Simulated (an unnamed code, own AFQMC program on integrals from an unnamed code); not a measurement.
# AlBH2 (singlet): AFQMC on the coupled-cluster ladder at angle Al2–B1–H3 = 108.7°, cc-pVDZ

Aim: compute AlBH2 (singlet) with auxiliary-field quantum Monte Carlo on the same integrals as coupled cluster, and set the energies side by side.

Program: unnamed code, Gaussian basis, and an in-house AFQMC program on its integrals; all values are calculated. Level of theory: cc-pVDZ, frozen cores. These are calculated values, not measurements.

To be run: PBE (unrestricted); r2SCAN (unrestricted); PBE0 (unrestricted); B3LYP (unrestricted); wB97M-V (unrestricted); B2PLYP (unrestricted); CCSD(T) on RHF; CCSDT(Q) on RHF; Phaseless AFQMC, CISD trial on RHF; Free-projection AFQMC, CID trial on RHF; Phaseless AFQMC, CISD trial on RHF; UHF; CCSD(T) on UHF; CCSDT(Q) on UHF; Phaseless AFQMC, CISD trial on UHF; Free-projection AFQMC, CID trial on UHF; Phaseless AFQMC, CISD trial on UHF.

22 further runs of the same task are left out: 11 that didn't finish, 11 set aside as unsound or not needed.

## (1) The system

The geometry derives from a PBE0/def2-TZVP stationary point (not a proven minimum). One angle is set to the value named; bond lengths are kept.

4 atoms, charge 0, spin multiplicity 1.

Atoms are counted from 1 here; the program's logs count them from 0.

Bond lengths: B1–Al2 2.055 Å, B1–H3 1.197 Å, Al2–H4 1.595 Å. Angles: Al2–B1–H3 108.7°, B1–Al2–H4 128.5°.

## (2) PBE (unrestricted)

The input, in.yaml:

```yaml
crystal:
  periodic: [false, false, false]
  atoms:
    - {symbol: B, position_ang: [0.000000, -0.625161, 1.319652]}
    - {symbol: Al, position_ang: [0.000000, 0.258293, -0.535677]}
    - {symbol: H, position_ang: [0.000000, 0.233651, 2.153716]}
    - {symbol: H, position_ang: [0.000000, -0.442531, -1.968566]}
basis:
  gaussian: {orbitals: cc-pVDZ}
magnetization: {spin_polarized: true, initial_magnetization: 0}
hamiltonian: {xc: {name: PBE}}
output: {orbitals: {seedname: orbitals}}
```

Started as:

```sh
dft run in.yaml --threads 1 --pin off --events-out ev --progress --plain --max-ram 1382MiB
```

Standard output:

```text
Functional definition: PBE
  name "PBE"
  cite "Perdew, Burke & Ernzerhof, Phys. Rev. Lett. 77, 3865 (1996) doi:10.1103/PhysRevLett.77.3865"
  parent pbe
  parameter kappa = 0.804
  parameter beta = 0.06672455060314922
  exchange = pbe_x(kappa = kappa, mu = beta*pi^2/3)
  correlation = pbe_c(beta = beta)
523 factors; their error is unknown
mean field evaluation 1: about -7291.4727 eV, gradient 2.1e1 eV
mean field evaluation 2: about -7253.7756 eV, gradient 4.8e1 eV
mean field evaluation 4: about -7296.0493 eV, gradient 3.6e0 eV
mean field evaluation 8: about -7296.1856 eV, gradient 7.5e-2 eV
mean field evaluation 16: about -7296.2283 eV, gradient 3.5e-1 eV
mean field evaluation 32: about -7296.2160 eV, gradient 4.1e-1 eV
mean field evaluation 64: about -7293.6207 eV, gradient 5.3e0 eV
mean field -7296.27557672 eV, -268.1331818511 hartree, gradient 2.8e-5 eV, S^2 0.537278; 11 other end points of the search recorded, 0 dependent functions left out
reference -7296.27561203 eV, -268.1331831488 hartree; 10, 10 occupied and 32, 32 virtual orbitals, 523 factors
Total energy: -7296.27561203 eV, -268.1331831488 hartree
```

It took 3.7 s on 1 thread of Intel Xeon Platinum 8488C (Sapphire Rapids), shared host.

From the report: ⟨S²⟩ of the determinant 0.537 (pure singlet: 0.00). The determinant is far from a pure spin state, so its energy mixes those of several spin states (harmless only where they are near-degenerate, as at dissociation).

## (3) r2SCAN (unrestricted)

in.yaml, as its differences from that of step 2:

```diff
@@ -10,3 +10,2 @@
 magnetization: {spin_polarized: true, initial_magnetization: 0}
-hamiltonian: {xc: {name: PBE}}
-output: {orbitals: {seedname: orbitals}}
+hamiltonian: {xc: {name: r2SCAN}}
```

Launched as before.

Standard output, shortened:

```text
Functional definition: r2SCAN
  name "r2SCAN"
  cite "Furness, Kaplan, Ning, Perdew & Sun, J. Phys. Chem. Lett. 11, 8208 (2020) doi:10.1021/acs.jpclett.0c02405"
  cite "Furness, Kaplan, Ning, Perdew & Sun, J. Phys. Chem. Lett. 11, 9248 (2020) doi:10.1021/acs.jpclett.0c03077"
  parent r2scan
[...]
523 factors; their error is unknown
[...]
mean field -7300.00601720 eV, -268.2702730102 hartree, gradient 1.5e-5 eV, S^2 0.719609; 11 other end points of the search recorded, 0 dependent functions left out
reference -7300.00603060 eV, -268.2702735028 hartree; 10, 10 occupied and 32, 32 virtual orbitals, 523 factors
Total energy: -7300.00603060 eV, -268.2702735028 hartree
```

It took 6.5 s on 1 thread of Intel Xeon Platinum 8488C (Sapphire Rapids), shared host.

From the report: ⟨S²⟩ of the determinant 0.720 (pure singlet: 0.00). The determinant is far from a pure spin state, so its energy mixes those of several spin states (harmless only where they are near-degenerate, as at dissociation).

## (4) PBE0 (unrestricted)

in.yaml, as its differences from that of step 3:

```diff
@@ -10,2 +10,3 @@
 magnetization: {spin_polarized: true, initial_magnetization: 0}
-hamiltonian: {xc: {name: r2SCAN}}
+hamiltonian: {xc: {name: PBE0}}
+output: {orbitals: {seedname: orbitals}}
```

The command is unchanged.

Standard output, shortened:

```text
Functional definition: PBE0
  name "PBE0"
  cite "Adamo & Barone, J. Chem. Phys. 110, 6158 (1999) doi:10.1063/1.478522"
  cite "Perdew, Burke & Ernzerhof, Phys. Rev. Lett. 77, 3865 (1996) doi:10.1103/PhysRevLett.77.3865"
  parent pbe
[...]
401 factors; integrals over basis functions are off by at most 9.5e-4 eV
[...]
mean field -7297.05135736 eV, -268.1616912639 hartree, gradient 1.8e-6 eV, S^2 0.580519; 10 other end points of the search recorded, 0 dependent functions left out
reference -7297.05138392 eV, -268.1616922398 hartree; 10, 10 occupied and 32, 32 virtual orbitals, 401 factors
Total energy: -7297.05138392 eV, -268.1616922398 hartree
```

Wall time 4.4 s (1 thread of Intel Xeon Platinum 8488C (Sapphire Rapids), shared host).

From the report: ⟨S²⟩ of the determinant 0.581 (pure singlet: 0.00). The determinant is far from a pure spin state, so its energy mixes those of several spin states (harmless only where they are near-degenerate, as at dissociation).

## (5) B3LYP (unrestricted)

in.yaml, as its differences from that of step 4:

```diff
@@ -10,3 +10,2 @@
 magnetization: {spin_polarized: true, initial_magnetization: 0}
-hamiltonian: {xc: {name: PBE0}}
-output: {orbitals: {seedname: orbitals}}
+hamiltonian: {xc: {name: B3LYP}}
```

Same command.

Standard output, shortened:

```text
Functional definition: B3LYP
  name "B3LYP"
  cite "Stephens, Devlin, Chabalowski & Frisch, J. Phys. Chem. 98, 11623 (1994) doi:10.1021/j100096a001"
  cite "Becke, Phys. Rev. A 38, 3098 (1988) doi:10.1103/PhysRevA.38.3098"
  cite "Lee, Yang & Parr, Phys. Rev. B 37, 785 (1988) doi:10.1103/PhysRevB.37.785"
  cite "Vosko, Wilk & Nusair, Can. J. Phys. 58, 1200 (1980) doi:10.1139/p80-159"
[...]
401 factors; integrals over basis functions are off by at most 9.5e-4 eV
[...]
mean field -7302.04042456 eV, -268.3450361019 hartree, gradient 4.3e-6 eV, S^2 0.405038; 7 other end points of the search recorded, 0 dependent functions left out
reference -7302.04063694 eV, -268.3450439066 hartree; 10, 10 occupied and 32, 32 virtual orbitals, 401 factors
Total energy: -7302.04063694 eV, -268.3450439066 hartree
```

It took 3 s on 1 thread of Intel Xeon Platinum 8488C (Sapphire Rapids), shared host.

From the report: ⟨S²⟩ of the determinant 0.405 (pure singlet: 0.00).

## (6) wB97M-V (unrestricted)

in.yaml, as its differences from that of step 5:

```diff
@@ -10,2 +10,3 @@
 magnetization: {spin_polarized: true, initial_magnetization: 0}
-hamiltonian: {xc: {name: B3LYP}}
+hamiltonian: {xc: {name: wB97M-V}}
+output: {orbitals: {seedname: orbitals}}
```

The command is unchanged.

Standard output, shortened:

```text
Functional definition: wB97M-V
  name "wB97M-V"
  cite "Mardirossian & Head-Gordon, J. Chem. Phys. 144, 214110 (2016) doi:10.1063/1.4952647"
  cite "Becke, J. Chem. Phys. 107, 8554 (1997) doi:10.1063/1.475007"
  cite "Vydrov & Van Voorhis, J. Chem. Phys. 133, 244103 (2010) doi:10.1063/1.3521275"
  # Of w^i u^j: cxij and so on, Table III.
[...]
  gx(w, u) = 1 - cx + cx01*u + cx10*w
  gss(w, u) = css00 + css04*u^4 + css10*w + css20*w^2 + css43*w^4*u^3
  gos(w, u) = cos00 + cos10*w + (cos20 + cos21*u)*w^2 + (cos60 + cos61*u)*w^6
[...]
      + integral(e_c_pw_mod_opposite_spin*gos(b97_w_opposite, b97_u_opposite)) + vv10(b, c)
401 factors; integrals over basis functions are off by at most 9.5e-4 eV
152 factors; integrals over basis functions are off by at most 1.5e-5 eV
[...]
mean field -7300.12855360 eV, -268.2747761401 hartree, gradient 3.3e-6 eV, S^2 0.000000; 3 other end points of the search recorded, 0 dependent functions left out
reference -7300.12859387 eV, -268.2747776198 hartree; 10, 10 occupied and 32, 32 virtual orbitals, 401 factors
Total energy: -7300.12859387 eV, -268.2747776198 hartree
```

It took 6 s on 1 thread of Intel Xeon Platinum 8488C (Sapphire Rapids), shared host.

From the report: ⟨S²⟩ of the determinant 0.000 (pure singlet: 0.00).

## (7) B2PLYP (unrestricted)

in.yaml, as its differences from that of step 6:

```diff
@@ -10,3 +10,3 @@
 magnetization: {spin_polarized: true, initial_magnetization: 0}
-hamiltonian: {xc: {name: wB97M-V}}
-output: {orbitals: {seedname: orbitals}}
+hamiltonian: {xc: {name: B2PLYP}}
+correlation: {electrons: outside_noble_gas}
```

Launched as before.

Standard output, shortened:

```text
Functional definition: B2PLYP
  name "B2PLYP"
  cite "Grimme, J. Chem. Phys. 124, 034108 (2006) doi:10.1063/1.2148954"
  cite "Becke, Phys. Rev. A 38, 3098 (1988) doi:10.1103/PhysRevA.38.3098"
  cite "Lee, Yang & Parr, Phys. Rev. B 37, 785 (1988) doi:10.1103/PhysRevB.37.785"
[...]
401 factors; integrals over basis functions are off by at most 9.5e-4 eV
[...]
mean field -7295.85071578 eV, -268.1175684998 hartree, gradient 1.0e-6 eV, S^2 0.552570; 8 other end points of the search recorded, 0 dependent functions left out
6 core orbitals not correlated: weight in the atoms' cores, before any rotation towards them, 1.000 or more for the frozen orbitals, at most 0.000 for the correlated occupied ones
reference -7295.85085080 eV, -268.1175734615 hartree; 4, 4 occupied and 32, 32 virtual orbitals, 401 factors
second order -4.00773977 eV of doubles, -0.00000000 eV of singles
Total energy: -7296.93294053 eV, -268.1573395259 hartree
```

Run time: 4.5 s. Hardware: 1 thread of Intel Xeon Platinum 8488C (Sapphire Rapids), shared host.

From the report: ⟨S²⟩ of the determinant 0.553 (pure singlet: 0.00). The determinant is far from a pure spin state, so its energy mixes those of several spin states (harmless only where they are near-degenerate, as at dissociation).

## (8) CCSD(T) on RHF

in.yaml, as its differences from that of step 7:

```diff
@@ -9,4 +9,3 @@
   gaussian: {orbitals: cc-pVDZ}
-magnetization: {spin_polarized: true, initial_magnetization: 0}
-hamiltonian: {xc: {name: B2PLYP}}
-correlation: {electrons: outside_noble_gas}
+magnetization: {spin_polarized: false}
+correlation: {method: ccsd_t, electrons: outside_noble_gas, hamiltonian_folder: ham}
```

The command is unchanged.

Standard output, shortened:

```text
Functional definition: HF
  name "HF"
  cite "Fock, Z. Phys. 61, 126 (1930) doi:10.1007/BF01340294"
  parent pbe
[...]
401 factors; integrals over basis functions are off by at most 9.5e-4 eV
[...]
mean field -7281.80829039 eV, -267.6015188849 hartree, gradient 9.7e-7 eV, S^2 0.000000; 1 other end points of the search recorded, 0 dependent functions left out; unrestricted orbitals would lower it
determinant -7281.80829039 eV, -267.6015188849 hartree, with singles and doubles -7286.66974738 eV, -267.7801741342 hartree
determinant -7279.33633591 eV, -267.5106762332 hartree, with singles and doubles -7284.17892148 eV, -267.6886379707 hartree
6 core orbitals not correlated: weight in the atoms' cores, before any rotation towards them, 1.000 or more for the frozen orbitals, at most 0.000 for the correlated occupied ones
reference -7281.80829039 eV, -267.6015188849 hartree; 4, 4 occupied and 32, 32 virtual orbitals, 401 factors
second order -3.76817951 eV of doubles, -0.00000000 eV of singles
cycle   1  -4.86141797 eV  change    3.9e-5 eV  update   1.0e-3
[...]
cycle   9  -4.86129571 eV  change    2.7e-6 eV  update   1.4e-6
perturbative correction -0.21076416 eV, -0.0077454399 hartree
Total energy: -7286.88035026 eV, -267.7879136471 hartree
```

Run time: 0.51 s. Hardware: 1 thread of Intel Xeon Platinum 8488C (Sapphire Rapids), shared host.

From the report: correlation -5.0721 eV; T1 0.027; largest double amplitude 0.25.

This run also writes the integrals to the folder ham.

## (9) CCSDT(Q) on RHF

in.yaml, as its differences from that of step 8:

```diff
@@ -10,2 +10,2 @@
 magnetization: {spin_polarized: false}
-correlation: {method: ccsd_t, electrons: outside_noble_gas, hamiltonian_folder: ham}
+correlation: {method: ccsdt_q, electrons: outside_noble_gas}
```

The command is unchanged.

Standard output, shortened:

```text
Functional definition: HF
  name "HF"
  cite "Fock, Z. Phys. 61, 126 (1930) doi:10.1007/BF01340294"
  parent pbe
[...]
781 factors; integrals over basis functions are off by at most 1.4e-7 eV
[...]
mean field -7281.80831317 eV, -267.6015197219 hartree, gradient 1.1e-6 eV, S^2 0.000000; 1 other end points of the search recorded, 0 dependent functions left out; unrestricted orbitals would lower it
determinant -7281.80831317 eV, -267.6015197219 hartree, with singles and doubles -7286.66977245 eV, -267.7801750555 hartree
determinant -7279.33636540 eV, -267.5106773169 hartree, with singles and doubles -7284.17894911 eV, -267.6886389861 hartree
6 core orbitals not correlated: weight in the atoms' cores, before any rotation towards them, 1.000 or more for the frozen orbitals, at most 0.000 for the correlated occupied ones
reference -7281.80831317 eV, -267.6015197219 hartree; 4, 4 occupied and 32, 32 virtual orbitals, 781 factors
second order -3.76821840 eV of doubles, -0.00000000 eV of singles
cycle   1  -4.45264832 eV  change   -6.8e-1 eV  update   1.0e-1
[...]
cycle  21  -5.11245778 eV  change   -6.2e-7 eV  update   3.1e-7
perturbative correction -0.01661925 eV, -0.0006107460 hartree
Total energy: -7286.93739019 eV, -267.7900098259 hartree
```

Wall time 2.6 s (1 thread of Intel Xeon Platinum 8488C (Sapphire Rapids), shared host).

From the report: correlation -5.1291 eV; T1 0.028; largest double amplitude 0.29.

## (10) Phaseless AFQMC, CISD trial on RHF

It reads the integrals that the CCSD(T) run on this determinant wrote.

Started as:

```sh
afqmc ham --method phaseless --trial cisd --walkers 70 --populations 1 --least-time 40 --time-step 0.005 --steps-per-block 50 --equilibration-blocks 28 --max-blocks 300 --target-error 0.00034 --factor-cut 1e-05 --seed 5015 --release-times 0.24,0.51,0.99,1.62,2.4 --release-step 0.03 --release-every 4 --taylor-order 6
```

Standard output:

```text
orbitals 36  electrons 4 4  factors 273 of 401
reference energy -267.60151888 Eh
CCSD correlation -0.17864917 Eh in 13 cycles, weight of the determinant in the CISD state 0.8270
energy of the start -267.780168 Eh
 block  time / (1/Eh)  mean weight  energy / Eh
     1     0.250  0.9986  -267.778096
     2     0.500  1.0009  -267.778219
     3     0.750  1.0007  -267.780012
     4     1.000  1.0002  -267.780590
     5     1.250  1.0013  -267.784812
     6     1.500  1.0002  -267.786225
     7     1.750  1.0007  -267.785052
     8     2.000  1.0010  -267.784283
     9     2.250  1.0017  -267.783476
    10     2.500  0.9987  -267.784786
    17     4.250  0.9988  -267.790061
    25     6.250  1.0014  -267.782992
    33     8.250  1.0002  -267.783271
    41    10.250  0.9987  -267.791909
    49    12.250  0.9997  -267.781151
    57    14.250  1.0001  -267.785915
    65    16.250  0.9995  -267.788234
    73    18.250  1.0007  -267.786858
    81    20.250  1.0007  -267.788252
    89    22.250  1.0005  -267.789198
    97    24.250  1.0009  -267.790684
   105    26.250  0.9996  -267.796068
   113    28.250  1.0001  -267.789440
   121    30.250  0.9983  -267.790597
   129    32.250  0.9878  -267.784788
   137    34.250  0.9981  -267.789274
   145    36.250  1.0003  -267.791358
   153    38.250  0.9998  -267.787950
   161    40.250  1.0011  -267.798444
   169    42.250  1.0005  -267.792533
   177    44.250  1.0006  -267.787221
   185    46.250  0.9991  -267.788651
   193    48.250  1.0012  -267.786222
   201    50.250  0.9998  -267.783742
   209    52.250  0.9996  -267.792383
   217    54.250  0.9995  -267.785369
   225    56.250  1.0019  -267.786903
   233    58.250  0.9997  -267.782493
   241    60.250  1.0008  -267.791536
   249    62.250  1.0010  -267.789734
   257    64.250  1.0001  -267.793471
   265    66.250  1.0004  -267.783403
   273    68.250  1.0008  -267.784101
   281    70.250  1.0005  -267.798635
   289    72.250  0.9979  -267.792961
   297    74.250  0.9999  -267.787742
   305    76.250  0.9990  -267.786770
   313    78.250  1.0015  -267.785940
   321    80.250  0.9997  -267.786305
blocks merged  error / Eh  count
     1  0.000233  300
     2  0.000298  150
     4  0.000366  75
     8  0.000455  37
    16  0.000445  18
    32  0.000461  9
released: time / (1/Eh)  energy / Eh  error  mean overlap
  0.24  -267.789228  0.000463  1.0063
  0.51  -267.789339  0.000458  0.9973
  0.99  -267.789580  0.000531  1.0054
  1.62  -267.788913  0.000418  1.0074
  2.40  -267.789932  0.000651  1.0006
energy -267.788959 +/- 0.000455 Eh
```

Energy -7286.9088 ± 0.0124 eV. Caveats: constraint bias not in the error.

## (11) Free-projection AFQMC, CID trial on RHF (settings varied)

It reads the integrals that the CCSD(T) run on this determinant wrote.

Started as:

```sh
afqmc ham --method free --trial cid --walkers 50 --time-step 0.08 --max-blocks 120 --target-error 0.00068 --factor-cut 1e-05 --seed 9155 --times 0.0,0.16,0.4,0.8,1.2 --taylor-order 4
```

Standard output:

```text
orbitals 36  electrons 4 4  factors 273 of 401
reference energy -267.60151888 Eh
CCSD correlation -0.17864917 Eh in 13 cycles, weight of the determinant in the CISD state 0.8270
repeat  energy at the last time / Eh  error
    10  -267.788261  0.000800
    20  -267.787987  0.000504
    30  -267.787512  0.000411
time / (1/Eh)  energy / Eh  error  mean overlap
  0.00  -267.780653  0.000395  1.2035
  0.16  -267.782919  0.000424  1.2014
  0.40  -267.785549  0.000392  1.1989
  0.80  -267.787389  0.000388  1.1873
  1.20  -267.787341  0.000431  1.2135
energy -267.787341 +/- 0.000431 Eh
```

Energy -7286.8648 ± 0.0117 eV. Caveats: remainder of the start not in the error.

## (12) Phaseless AFQMC, CISD trial on RHF (settings varied)

It reads the integrals that the CCSD(T) run on this determinant wrote.

Started as:

```sh
afqmc ham --method phaseless --trial cisd --walkers 160 --populations 1 --least-time 40 --time-step 0.02 --steps-per-block 10 --equilibration-blocks 15 --max-blocks 200 --target-error 0.00068 --factor-cut 1e-05 --seed 2237 --taylor-order 6
```

Standard output:

```text
orbitals 36  electrons 4 4  factors 273 of 401
reference energy -267.60151888 Eh
CCSD correlation -0.17864917 Eh in 13 cycles, weight of the determinant in the CISD state 0.8270
energy of the start -267.780168 Eh
 block  time / (1/Eh)  mean weight  energy / Eh
     1     0.200  1.0001  -267.778162
     2     0.400  0.9989  -267.778078
     3     0.600  0.9948  -267.779450
     4     0.800  1.0004  -267.780026
     5     1.000  1.0006  -267.780928
     6     1.200  1.0015  -267.781496
     7     1.400  0.9983  -267.781946
     8     1.600  0.9958  -267.782046
     9     1.800  0.9969  -267.784102
    10     2.000  0.9969  -267.784878
    11     2.200  0.9997  -267.784134
    16     3.200  0.9973  -267.784928
    21     4.200  0.9989  -267.788255
    26     5.200  0.9951  -267.791165
    31     6.200  0.9948  -267.786507
    36     7.200  0.9989  -267.788115
    41     8.200  0.9981  -267.787622
    46     9.200  1.0026  -267.793594
    51    10.200  1.0022  -267.789303
    56    11.200  0.9981  -267.787656
    61    12.200  0.9995  -267.787286
    66    13.200  0.9914  -267.785316
    71    14.200  0.9989  -267.786142
    76    15.200  1.0038  -267.790242
    81    16.200  1.0042  -267.790193
    86    17.200  0.9958  -267.786887
    91    18.200  1.0007  -267.786807
    96    19.200  0.9976  -267.790991
   101    20.200  0.9992  -267.789276
   106    21.200  0.9935  -267.789445
   111    22.200  0.9961  -267.787781
   116    23.200  1.0008  -267.790780
   121    24.200  0.9963  -267.786549
   126    25.200  0.9980  -267.788789
   131    26.200  0.9988  -267.786359
   136    27.200  1.0020  -267.789419
   141    28.200  0.9978  -267.789448
   146    29.200  1.0019  -267.792051
   151    30.200  0.9999  -267.789065
   156    31.200  1.0065  -267.790401
   161    32.200  1.0026  -267.785808
   166    33.200  0.9998  -267.789151
   171    34.200  0.9974  -267.791791
   176    35.200  1.0020  -267.788070
   181    36.200  0.9999  -267.789773
   186    37.200  0.9990  -267.789145
   191    38.200  0.9988  -267.788288
   196    39.200  1.0012  -267.786368
   201    40.200  1.0052  -267.786774
   206    41.200  0.9993  -267.785230
   211    42.200  0.9995  -267.792288
blocks merged  error / Eh  count
     1  0.000162  200
     2  0.000201  100
     4  0.000231  50
     8  0.000251  25
    16  0.000269  12
energy -267.788578 +/- 0.000251 Eh
```

Energy -7286.8984 ± 0.0068 eV. Caveats: constraint bias not in the error.

## (13) UHF

in.yaml, as its differences from that of step 9:

```diff
@@ -9,3 +9,4 @@
   gaussian: {orbitals: cc-pVDZ}
-magnetization: {spin_polarized: false}
-correlation: {method: ccsdt_q, electrons: outside_noble_gas}
+magnetization: {spin_polarized: true, initial_magnetization: 0}
+hamiltonian: {xc: hf}
+output: {orbitals: {seedname: orbitals}}
```

Started as:

```sh
dft run in.yaml --threads 1 --pin off --events-out ev --progress --plain --max-ram 1382MiB
```

Standard output, shortened:

```text
Functional definition: HF
  name "HF"
  cite "Fock, Z. Phys. 61, 126 (1930) doi:10.1007/BF01340294"
  parent pbe
[...]
401 factors; integrals over basis functions are off by at most 9.5e-4 eV
[...]
mean field -7282.53972531 eV, -267.6283986223 hartree, gradient 7.9e-6 eV, S^2 0.801919; 7 other end points of the search recorded, 0 dependent functions left out
reference -7282.53972531 eV, -267.6283986223 hartree; 10, 10 occupied and 32, 32 virtual orbitals, 401 factors
Total energy: -7282.53972531 eV, -267.6283986223 hartree
```

It took 0.72 s on 1 thread of Intel Xeon Platinum 8488C (Sapphire Rapids), shared host.

From the report: ⟨S²⟩ of the determinant 0.802 (pure singlet: 0.00). The determinant is far from a pure spin state, so its energy mixes those of several spin states (harmless only where they are near-degenerate, as at dissociation).

[end of part 1 of 2]
